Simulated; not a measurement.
### Question
La2O3 (La2O3 or Ni2Al3 type, space group No. 164) is relaxed with the unnamed program at the PBEsol level (PAW). What lattice parameters of the conventional cell result?

### Answer
a = 3.906 Å, c = 6.040 Å.

### Question
Give the free coordinates with the occupied sites.

### Answer
In one choice of origin and axes:

| atom | site | symmetry | x | y | z |
|---|---|---|---|---|---|
| La | 2d | 3m. | 0.3333 | 0.6667 | 0.2454 |
| O | 1a | -3m. | 0.0000 | 0.0000 | 0.0000 |
| O | 2d | 3m. | 0.6667 | 0.3333 | 0.3540 |

### Question
Is it a metal or does it have a gap at this level?

### Answer
A gap of 3.77 eV, indirect.

Measured, for comparison: gap (eV) 5.50 [optical gap; temperature not stated; phase assumed; as given in arXiv:1208.0503] against 3.77; a (Å) 3.934 [room temperature; 300 K; as given in Juan A. Santana, Jaron T. Krogel, Paul R. C. Kent et al., The Journal of Chemical Physics (2016), arXiv:1608.06321] against 3.906; c (Å) 6.130 [temperature not stated; as given in arXiv:1107.4261] against 6.040. The calculation is for a static lattice.

Space group P-3m1 (La2O3 or Ni2Al3 type). Symmetry was held in the PBEsol relaxation. Spin–orbit coupling is left out.

Potentials: the later of the program's two PAW sets.
